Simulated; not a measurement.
Chalcopyrite ZnGeP2

Calculation: dielectric-dependent PBE hybrid (plane waves, PAW).

Numerical settings: plane-wave cutoff 460 eV, 6×6×6 k mesh, Fermi–Dirac smearing 0.01 eV, exact-exchange fraction 0.083 as found, scalar-relativistic PAW data made under PBE.

Cell (measured lattice):

```yaml
crystal:
  lattice:
    - [-2.73000, 2.73000, 5.35500]
    - [2.73000, -2.73000, 5.35500]
    - [2.73000, 2.73000, -5.35500]
  atoms:
    - { symbol: Zn, position: [0.00000, 0.00000, 0.00000] }
    - { symbol: Zn, position: [0.75000, 0.25000, 0.50000] }
    - { symbol: Ge, position: [0.50000, 0.50000, 0.00000] }
    - { symbol: Ge, position: [0.25000, 0.75000, 0.50000] }
    - { symbol: P, position: [0.87500, 0.87283, 0.49783] }
    - { symbol: P, position: [0.12717, 0.62500, 0.00217] }
    - { symbol: P, position: [0.37500, 0.37717, 0.50217] }
    - { symbol: P, position: [0.62283, 0.12500, 0.99783] }
```

```json
{
  "band_gap": "1.60 eV (indirect)",
  "smallest_direct_gap_on_the_k_points_sampled": "1.77 eV"
}
```

Measured, for comparison: band gap 2.05 eV (temperature not stated, not corrected to a static lattice, pseudodirect, our sources range from 1.80 to 2.20; as tabulated in Rashkeev et al. (1999), arXiv:cond-mat/9809378).

Note: cell and atoms aren't relaxed at this level (pressure 1.5 GPa).

Spin–orbit coupling is not included.

Cost on a shared machine: roughly 30 core-minutes.
